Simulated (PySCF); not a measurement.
**Reproducing measurements on 1,3,5-trioxane**

**What was measured.**

NIST CCCBDB Release 22 (SRD 101), experimental dipoles lists, for the gas: dipole moment (microwave Stark effect) 2.08 D.

From NIST CCCBDB Release 22 (SRD 101), experimental polarizabilities, for the gas: mean polarisability 7.02 Å³.

The runs below try to reproduce these values; the comparison stands at the end.

1,3,5-trioxane, C3H6O3.
Numbering: `[CH2:1]1[O:2][CH2:3][O:4][CH2:5][O:6]1` (hydrogens: H7, H8 on C1; H9, H10 on C3; H11, H12 on C5)

Geometry (PBE0-D3(BJ)/def2-SVP, Å), atoms numbered from 1 in this order:
```xyz
12
C3H6O3 angstrom
C      1.2626    0.0077    0.3841
O      0.4020    0.8972    1.0246
C     -0.7832    1.0190    0.3016
O     -1.3990   -0.2171    0.1152
C     -0.5216   -1.0977   -0.5155
O      0.6661   -1.2384    0.1997
H      2.1459   -0.1285    1.0206
H      1.5665    0.4272   -0.6043
H     -0.5701    1.4842   -0.6901
H     -1.4673    1.6565    0.8754
H     -0.2968   -0.7289   -1.5444
H     -1.0051   -2.0811   -0.5669
```

Runs made with PySCF (gas phase, on this PBE0-D3(BJ)/def2-SVP geometry; no spin–orbit coupling):

| level | job | basis functions |
| --- | --- | --- |
| PBE0-D3(BJ)/def2-SVP, grid level 1 | geometry optimisation from an MMFF94s start | 114 |
| PBE0/pcSseg-1 | shieldings, ring-centre shieldings, charges and field gradients | 132 |
| mPW1PW91/pcSseg-2 | shieldings, ring-centre shieldings | 300 |
| CAM-B3LYP/def2-SVPD | 10 singlets by full TDDFT, 4 Tamm–Dancoff triplets, polarisability, ΔSCF ions | 177 |
| BHandHLYP/def2-SVPD | 10 singlets by full TDDFT, 4 Tamm–Dancoff triplets, polarisability, ΔSCF ions | 177 |
| HF/def2-SVPD | 10 singlets by TDHF, 4 Tamm–Dancoff triplets, polarisability, ΔSCF ions | 177 |
| LDA/def2-SVPD | 10 singlets by full TDDFT, 4 Tamm–Dancoff triplets, polarisability, ΔSCF ions | 177 |
| PBE/def2-SVPD | 10 singlets by full TDDFT, 4 Tamm–Dancoff triplets, polarisability, ΔSCF ions | 177 |
| PBE0/6-31+G* | 10 singlets by full TDDFT, 4 Tamm–Dancoff triplets, polarisability | 120 |
| PBE0/aug-cc-pVDZ | 10 singlets by full TDDFT, 4 Tamm–Dancoff triplets, polarisability | 192 |
| PBE0/def2-TZVPD | 10 singlets by full TDDFT, 4 Tamm–Dancoff triplets, polarisability | 285 |
| B3LYP/pcJ-1 | spin–spin couplings from 9 perturbed nuclei, spin–dipole term left out | 222 |
| B3LYP/def2-SVPD | 10 singlets by full TDDFT, 4 Tamm–Dancoff triplets, polarisability, ΔSCF ions | 177 |
| PBE0/def2-SVPD | 10 singlets by full TDDFT, 4 Tamm–Dancoff triplets, polarisability, ΔSCF ions | 177 |

All basis functions are spherical.

## Comparison

**Dipole moment.** Measured: 2.08 D (NIST CCCBDB Release 22 (SRD 101), experimental dipoles).

```csv
level,computed (D),computed − measured (D),% (from the printed values)
PBE0-D3(BJ)/def2-SVP,1.91,-0.17,-8
PBE0/pcSseg-1,1.95,-0.13,-6
mPW1PW91/pcSseg-2,1.90,-0.18,-9
CAM-B3LYP/def2-SVPD,2.09,+0.01,0
BHandHLYP/def2-SVPD,2.15,+0.07,+3
HF/def2-SVPD,2.29,+0.21,+10
LDA/def2-SVPD,1.88,-0.20,-10
PBE/def2-SVPD,1.80,-0.28,-13
PBE0/6-31+G*,2.05,-0.03,-1
PBE0/aug-cc-pVDZ,1.88,-0.20,-10
PBE0/def2-TZVPD,1.87,-0.21,-10
B3LYP/pcJ-1,1.89,-0.19,-9
```

12 of the 14 levels run are shown, the closest and the furthest among them. Closest is CAM-B3LYP/def2-SVPD (+0.01 D), furthest PBE/def2-SVPD (-0.28 D); one molecule doesn't rank methods. The computed dipoles belong to one fixed geometry; measured ones are averaged over vibrations unless marked μe. Magnitudes are compared, not signs.

**Mean polarisability.** Measured: 7.02 Å³ (NIST CCCBDB Release 22 (SRD 101), experimental polarizabilities).

```tsv
level	computed (Å³)	computed − measured (Å³)	% (from the printed values)
CAM-B3LYP/def2-SVPD	7.00	-0.02	0
B3LYP/def2-SVPD	7.12	+0.10	+1
BHandHLYP/def2-SVPD	6.76	-0.26	-4
HF/def2-SVPD	6.41	-0.61	-9
LDA/def2-SVPD	7.51	+0.49	+7
PBE/def2-SVPD	7.43	+0.41	+6
PBE0/def2-SVPD	7.03	+0.01	0
PBE0/6-31+G*	6.65	-0.37	-5
PBE0/aug-cc-pVDZ	7.20	+0.18	+3
PBE0/def2-TZVPD	7.19	+0.17	+2
```

Closest is PBE0/def2-SVPD (+0.01 Å³), furthest HF/def2-SVPD (-0.61 Å³); one molecule doesn't rank methods. The computed values are static and purely electronic, with core orbitals frozen in the response (1 au = 0.148185 Å³). The table of measured values doesn't say here whether a value is static or optical, or holds a vibrational part.

The geometry is computed, not the measured one. Where a level misses, the cause wasn't examined.

Run times: 14 timed runs behind this (inputs of 12 atoms) took 9.4 s to 3 min of wall time each (median 45 s), on one thread (processor not recorded). Among them: PBE0/pcSseg-1 NMR shielding, 9.4 s; B3LYP/pcJ-1 indirect spin-spin coupling, 21 s; TDDFT PBE0/aug-cc-pVDZ, 31 s; TDDFT LDA/def2-SVPD, 69 s; TDDFT PBE/def2-SVPD, 1.8 min; TDDFT BHandHLYP/def2-SVPD, 3 min. Each time covers all that its run computed.
